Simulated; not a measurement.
# C₂H₄OS: a spread of methods and bases

How do the results and run time of C₂H₄OS respond when the settings are drawn wide?

Method: the settings change from run to run; program: unnamed code, Gaussian basis.

## 1. The geometry

The structure was relaxed beforehand with PBE0-D4 in a triple-zeta def2 set.

SMILES `CC(=O)S`, 8 atoms, charge 0, spin multiplicity 1.

Atoms are counted from 1 here; the program's logs count them from 0.

Bond lengths: C1–C2 1.502 Å, C1–H5 1.088 Å, C1–H6 1.092 Å, C1–H7 1.093 Å, C2–O3 1.197 Å, C2–S4 1.792 Å, S4–H8 1.342 Å. Angles: C2–C1–H5 109.2°, C2–C1–H6 110.4°, C2–C1–H7 109.7°, H5–C1–H6 110.1°, H5–C1–H7 109.8°, H6–C1–H7 107.6°, C1–C2–O3 124.6°, C1–C2–S4 112.7°, O3–C2–S4 122.7°, C2–S4–H8 94.0°.

Coordinates:

```xyz
8
charge 0, multiplicity 1
C     0.0209    1.0494   -0.0211
C     0.3129   -0.4177   -0.1520
O     1.2963   -0.8729   -0.6597
S    -0.9858   -1.4448    0.5340
H     0.8708    1.6182   -0.3934
H    -0.1755    1.3063    1.0220
H    -0.8731    1.2999   -0.5973
H    -0.3742   -2.5955    0.2116
```

## 2. B2PLYP/def2-mTZVPP

Set apart from the defaults: atoms shaken by 0.15 Å.

File in.yaml:

```yaml
crystal:
  periodic: [false, false, false]
  atoms:
    - {symbol: C, position_ang: [0.005044, 0.993021, 0.093702]}
    - {symbol: C, position_ang: [0.391236, -0.524557, -0.227520]}
    - {symbol: O, position_ang: [1.177579, -1.063491, -0.776306]}
    - {symbol: S, position_ang: [-0.978737, -1.433964, 0.489798]}
    - {symbol: H, position_ang: [0.879960, 1.910285, -0.408715]}
    - {symbol: H, position_ang: [-0.516773, 1.713268, 0.869492]}
    - {symbol: H, position_ang: [-0.968264, 1.457740, -0.381050]}
    - {symbol: H, position_ang: [-0.648378, -2.573971, 0.230113]}
basis:
  gaussian: {orbitals: def2-mTZVPP}
hamiltonian: {xc: {name: B2PLYP}}
```

Command:

```bash
$ dft run in.yaml --threads 4 --pin off --events-out ev --progress --plain --max-ram 10444MiB
```

Standard output:

```text
Functional definition: B2PLYP
  name "B2PLYP"
  cite "Grimme, J. Chem. Phys. 124, 034108 (2006) doi:10.1063/1.2148954"
  cite "Becke, Phys. Rev. A 38, 3098 (1988) doi:10.1103/PhysRevA.38.3098"
  cite "Lee, Yang & Parr, Phys. Rev. B 37, 785 (1988) doi:10.1103/PhysRevB.37.785"
  parameter a = 0.53
  parameter c = 0.27
  exchange = (1 - a)*b88_x + a*exact_x
  correlation = (1 - c)*lyp_c + c*(mp2_os + mp2_ss)
1004 factors; integrals over basis functions are off by at most 1.2e-3 eV
mean field evaluation 1: about -15002.5060 eV, gradient 4.5e1 eV
mean field evaluation 2: about -15002.5078 eV, gradient 4.5e1 eV
mean field evaluation 4: about -15006.2491 eV, gradient 6.2e0 eV
mean field evaluation 8: about -15006.3368 eV, gradient 1.7e-1 eV
mean field evaluation 16: about -15006.3370 eV, gradient 4.2e-5 eV
mean field -15006.33699522 eV, -551.4727129138 hartree, gradient 4.4e-6 eV, S^2 0.000000; 0 other end points of the search recorded, 0 dependent functions left out
8 core orbitals not correlated: weight in the atoms' cores, before any rotation towards them, 1.000 or more for the frozen orbitals, at most 0.000 for the correlated occupied ones
reference -15006.33712983 eV, -551.4727178607 hartree; 12, 12 occupied and 89, 89 virtual orbitals, 1004 factors
second order -21.61722047 eV of doubles, -0.00000000 eV of singles
Total energy: -15012.17377936 eV, -551.6872107746 hartree
```

Run time: 1.4 s. Hardware: 4 threads of Intel Xeon Platinum 8259CL at 2.50GHz, shared host.

## 3. HF/6-31G

Options: the search for lower states set to off.

File in.yaml:

```yaml
crystal:
  periodic: [false, false, false]
  atoms:
    - {symbol: C, position_ang: [0.020866, 1.049381, -0.021075]}
    - {symbol: C, position_ang: [0.312859, -0.417741, -0.151988]}
    - {symbol: O, position_ang: [1.296277, -0.872869, -0.659659]}
    - {symbol: S, position_ang: [-0.985814, -1.444833, 0.533995]}
    - {symbol: H, position_ang: [0.870824, 1.618211, -0.393352]}
    - {symbol: H, position_ang: [-0.175497, 1.306260, 1.021995]}
    - {symbol: H, position_ang: [-0.873063, 1.299901, -0.597251]}
    - {symbol: H, position_ang: [-0.374154, -2.595509, 0.211636]}
basis:
  gaussian: {orbitals: 6-31G}
hamiltonian: {xc: {name: HF}}
scf: {lower_state_search: off}
output: {forces: true}
```

Launched as before.

Standard output (excerpt; [...] marks lines left out):

```text
Functional definition: HF
  name "HF"
  cite "Fock, Z. Phys. 61, 126 (1930) doi:10.1007/BF01340294"
  parent pbe
[...]
597 factors; integrals over basis functions are off by at most 2.7e-4 eV
[...]
mean field -14975.05674854 eV, -550.3231850506 hartree, gradient 1.5e-6 eV, S^2 0.000000; 0 other end points of the search recorded, 0 dependent functions left out
[...]
reference -14975.05674854 eV, -550.3231850506 hartree; 20, 20 occupied and 28, 28 virtual orbitals, 597 factors
Total energy: -14975.05674854 eV, -550.3231850506 hartree
Atom 0 at     0.020866     1.049381    -0.021075 Å, force     0.016359     0.254465    -0.031116 eV/Å
Atom 1 at     0.312859    -0.417741    -0.151988 Å, force    -0.225275     1.492958     0.121431 eV/Å
Atom 2 at     1.296277    -0.872869    -0.659659 Å, force     0.754505    -0.454407    -0.390372 eV/Å
Atom 3 at    -0.985814    -1.444833     0.533995 Å, force    -0.566584    -0.729557     0.297779 eV/Å
Atom 4 at     0.870824     1.618211    -0.393352 Å, force    -0.278151    -0.138828     0.124415 eV/Å
Atom 5 at    -0.175497     1.306260     1.021995 Å, force     0.107004    -0.035190    -0.337391 eV/Å
Atom 6 at    -0.873063     1.299901    -0.597251 Å, force     0.303464    -0.021699     0.154704 eV/Å
Atom 7 at    -0.374154    -2.595509     0.211636 Å, force    -0.111322    -0.367741     0.060550 eV/Å
Dipole moment:    -0.264713     0.276297     0.127132 e Å
Checks for a lower state left out: stability, starts, cluster_reference, orbital_swaps, neighbouring_geometries, increment
```

It took 0.4 s on 4 threads of Intel Xeon Platinum 8259CL at 2.50GHz, shared host.

Largest force 1.515 eV/Å, dipole 1.94 D.

## 4. wB97/def2-TZVPD

Options: atoms shaken by 0.15 Å.

File in.yaml:

```yaml
crystal:
  periodic: [false, false, false]
  atoms:
    - {symbol: C, position_ang: [0.024084, 0.953891, -0.039138]}
    - {symbol: C, position_ang: [0.103981, -0.596284, -0.016146]}
    - {symbol: O, position_ang: [1.487541, -0.828329, -0.380681]}
    - {symbol: S, position_ang: [-1.190534, -1.593386, 0.757279]}
    - {symbol: H, position_ang: [1.161483, 1.491808, -0.486273]}
    - {symbol: H, position_ang: [-0.367354, 1.550138, 1.010893]}
    - {symbol: H, position_ang: [-0.942409, 1.311745, -0.792945]}
    - {symbol: H, position_ang: [-0.371956, -2.730429, 0.089775]}
basis:
  gaussian: {orbitals: def2-TZVPD}
hamiltonian: {xc: {name: wB97}}
output: {forces: true}
```

Launched as before.

Standard output (excerpt; [...] marks lines left out):

```text
Functional definition: wB97
  name "wB97"
  cite "Chai & Head-Gordon, J. Chem. Phys. 128, 084106 (2008) doi:10.1063/1.2834918"
  cite "Becke, J. Chem. Phys. 107, 8554 (1997) doi:10.1063/1.475007"
[...]
  # The coefficients of nought are those of the uniform gas.
[...]
      + integral(e_c_pw_opposite_spin*poly(b97_u_opposite, 1, cos1, cos2, cos3, cos4))
1029 factors; their error is unknown
451 factors; integrals over basis functions are off by at most 4.2e-5 eV
[...]
mean field -15018.44709992 eV, -551.9177510529 hartree, gradient 4.1e-5 eV, S^2 0.000000; 0 other end points of the search recorded, 0 dependent functions left out
[...]
reference -15018.44708511 eV, -551.9177505086 hartree; 20, 20 occupied and 176, 176 virtual orbitals, 1029 factors
Total energy: -15018.44708511 eV, -551.9177505086 hartree
Atom 0 at     0.024084     0.953891    -0.039138 Å, force    -1.815202     3.654272    -0.899600 eV/Å
Atom 1 at     0.103981    -0.596284    -0.016146 Å, force     8.632212     2.393043    -0.495932 eV/Å
Atom 2 at     1.487541    -0.828329    -0.380681 Å, force    -9.030496    -0.955626     2.075012 eV/Å
Atom 3 at    -1.190534    -1.593386     0.757279 Å, force     4.149312    -1.885765    -3.314066 eV/Å
Atom 4 at     1.161483     1.491808    -0.486273 Å, force    -4.084898    -2.022258     1.642023 eV/Å
Atom 5 at    -0.367354     1.550138     1.010893 Å, force     1.408544    -2.159973    -2.744115 eV/Å
Atom 6 at    -0.942409     1.311745    -0.792945 Å, force     2.918144    -1.071721     1.878974 eV/Å
Atom 7 at    -0.371956    -2.730429     0.089775 Å, force    -2.177616     2.048028     1.857704 eV/Å
Dipole moment:    -0.604372     0.057162     0.165002 e Å
```

Run time: 4.7 s. Hardware: 4 threads of Intel Xeon Platinum 8259CL at 2.50GHz, shared host; peak memory 0.38 GiB.

Largest force 9.315 eV/Å, dipole 3.02 D.

## 5. B97/6-31++G**

This run has charge +1, multiplicity 2, restricted open-shell orbitals, the search for lower states set to off.

File in.yaml:

```yaml
crystal:
  periodic: [false, false, false]
  atoms:
    - {symbol: C, position_ang: [0.020866, 1.049381, -0.021075]}
    - {symbol: C, position_ang: [0.312859, -0.417741, -0.151988]}
    - {symbol: O, position_ang: [1.296277, -0.872869, -0.659659]}
    - {symbol: S, position_ang: [-0.985814, -1.444833, 0.533995]}
    - {symbol: H, position_ang: [0.870824, 1.618211, -0.393352]}
    - {symbol: H, position_ang: [-0.175497, 1.306260, 1.021995]}
    - {symbol: H, position_ang: [-0.873063, 1.299901, -0.597251]}
    - {symbol: H, position_ang: [-0.374154, -2.595509, 0.211636]}
basis:
  gaussian: {orbitals: "6-31++G**"}
total_charge: 1
magnetization: {spin_polarized: false, initial_magnetization: 1}
hamiltonian: {xc: {name: B97}}
scf: {lower_state_search: off}
```

The command is unchanged.

Standard output (excerpt; [...] marks lines left out):

```text
Functional definition: B97
  name "B97"
  cite "Becke, J. Chem. Phys. 107, 8554 (1997) doi:10.1063/1.475007"
[...]
      + integral(e_c_pw_opposite_spin*poly(b97_u_opposite, cos0, cos1, cos2))
[...]
1052 factors; their error is unknown
[...]
mean field -15008.75275820 eV, -551.5614905659 hartree, gradient 2.8e-6 eV, S^2 0.750000; 0 other end points of the search recorded, 0 dependent functions left out
reference -15008.75279805 eV, -551.5614920304 hartree; 20, 19 occupied and 84, 85 virtual orbitals, 1052 factors
Total energy: -15008.75279805 eV, -551.5614920304 hartree
Checks for a lower state left out: stability, starts, cluster_reference, orbital_swaps, neighbouring_geometries, increment
```

Run time: 3 s. Hardware: 4 threads of Intel Xeon Platinum 8259CL at 2.50GHz, shared host; peak memory 0.26 GiB.

## 6. B2GP-PLYP/def2-TZVPP

Set apart from the defaults: multiplicity 3, density fitting with cc-pVTZ-jkfit.

Changes to in.yaml since step 5:

```diff
@@ -12,6 +12,5 @@
 basis:
-  gaussian: {orbitals: "6-31++G**"}
-total_charge: 1
-magnetization: {spin_polarized: false, initial_magnetization: 1}
-hamiltonian: {xc: {name: B97}}
-scf: {lower_state_search: off}
+  gaussian: {orbitals: def2-TZVPP, fitting: {mean_field: cc-pVTZ-jkfit}}
+magnetization: {spin_polarized: true, initial_magnetization: 2}
+hamiltonian: {xc: {name: B2GP-PLYP}}
+output: {forces: true}
```

Same command.

Standard output (excerpt; [...] marks lines left out):

```text
Functional definition: B2GP-PLYP
  name "B2GP-PLYP"
  cite "Karton, Tarnopolsky, Lamère, Schatz & Martin, J. Phys. Chem. A 112, 12868 (2008) doi:10.1021/jp801805p"
  cite "Becke, Phys. Rev. A 38, 3098 (1988) doi:10.1103/PhysRevA.38.3098"
  cite "Lee, Yang & Parr, Phys. Rev. B 37, 785 (1988) doi:10.1103/PhysRevB.37.785"
[...]
478 factors; integrals over basis functions are off by at most 1.3e0 eV
[...]
mean field -15002.76842407 eV, -551.3415703428 hartree, gradient 2.4e-6 eV, S^2 2.017267; 4 other end points of the search recorded, 0 dependent functions left out
8 core orbitals not correlated: weight in the atoms' cores, before any rotation towards them, 1.000 or more for the frozen orbitals, at most 0.000 for the correlated occupied ones
reference -15002.76853668 eV, -551.3415744813 hartree; 13, 11 occupied and 170, 172 virtual orbitals, 478 factors
second order -21.66355324 eV of doubles, -0.00000000 eV of singles
[...]
Total energy: -15010.56741585 eV, -551.6281780044 hartree
Atom 0 at     0.020866     1.049381    -0.021075 Å, force     0.019246     0.152876    -0.142622 eV/Å
Atom 1 at     0.312859    -0.417741    -0.151988 Å, force    -6.195898     3.049364     3.347662 eV/Å
Atom 2 at     1.296277    -0.872869    -0.659659 Å, force     5.789022    -3.004299    -3.019979 eV/Å
Atom 3 at    -0.985814    -1.444833     0.533995 Å, force     0.585124    -0.463306    -0.315484 eV/Å
Atom 4 at     0.870824     1.618211    -0.393352 Å, force    -0.157117     0.032178     0.088968 eV/Å
Atom 5 at    -0.175497     1.306260     1.021995 Å, force     0.131530     0.063196    -0.027817 eV/Å
Atom 6 at    -0.873063     1.299901    -0.597251 Å, force     0.082488     0.155901    -0.062140 eV/Å
Atom 7 at    -0.374154    -2.595509     0.211636 Å, force    -0.254394     0.014090     0.131413 eV/Å
Dipole moment:    -0.100203     0.113375     0.048338 e Å
```

It took 13 s on 4 threads of Intel Xeon Platinum 8259CL at 2.50GHz, shared host; peak memory 0.58 GiB.

Largest force 7.674 eV/Å, dipole 0.76 D, ⟨S²⟩ 2.017.

(Part 1 of 2 ends here.)
